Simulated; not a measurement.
YIr: computed property card

YIr:
```cif
data_IrY
_chemical_formula_sum 'Ir1 Y1'
_space_group_name_H-M_alt 'P 1'
_space_group_IT_number 1
_cell_length_a 3.38544
_cell_length_b 3.38544
_cell_length_c 3.38544
_cell_angle_alpha 90.000
_cell_angle_beta 90.000
_cell_angle_gamma 90.000
loop_
_space_group_symop_operation_xyz
  'x, y, z'
loop_
_atom_site_label
_atom_site_type_symbol
_atom_site_fract_x
_atom_site_fract_y
_atom_site_fract_z
_atom_site_occupancy
Ir1 Ir 0.00000 0.00000 0.00000 1
Y1 Y 0.50000 0.50000 0.50000 1
```

Space group Pm-3m (No. 221), CsCl type; conventional cell a = b = c = 3.3854 Å, α = β = γ = 90.00°.

Method: DFT-PBEsol with PAW potentials. Structure relaxed to zero pressure with the same functional. Other levels are named where they apply.

**Cell and energy**

* **Volume per atom**: 19.40 Å³
* **Density**: 12.03 g/cm³
* **Formation energy from the elements (no fitted shifts)**: -0.74 eV/atom

**Electronic structure**

- Electronic character: metallic (no gap)
- Density of states at the Fermi level: 0.33 states/eV per atom (mean over ±0.08 eV)
- Gap with spin–orbit coupling: none (metallic)

**Mechanics**

* **Bulk modulus (Birch–Murnaghan fit)**: 1440 kbar
* **Pressure derivative B′**: 4.4
* **Elastic constants (relaxed ions, GPa)**: C11 = 147, C12 = 142, C44 = 60.0
* **Mechanical stability**: stable (all eigenvalues of C positive)

**Charges**

* **Bader charges**: Ir -1.56, Y +1.56 e

Measured values beside these (the calculation is for a static lattice, so differences also hold thermal and zero-point effects unless the basis says static lattice):

```tsv
quantity	measured	PBEsol	basis and source
ΔH_f (eV/atom)	-0.68	-0.74	room temperature; 298 K; as given in Amanda Wang, Ryan Kingsbury, Matthew McDermott et al., Scientific Reports (2021), doi:10.1038/s41598-021-94550-5
```

The workflow started from an entry of the Crystallography Open Database (COD). Its standing as an ambient phase is unchecked. The cell was relaxed with PBEsol under the symmetry of its start; its stability against distortions is not shown here. No spin polarisation was allowed. As this level gives no gap, shear constants depend on the k-mesh and smearing (Fermi–Dirac, 0.1 eV here). The references are the lowest solids computed at this level, not always the standard phases. Spin–orbit coupling is left out wherever it is not named.

Potentials: the later of the program's two PAW sets.
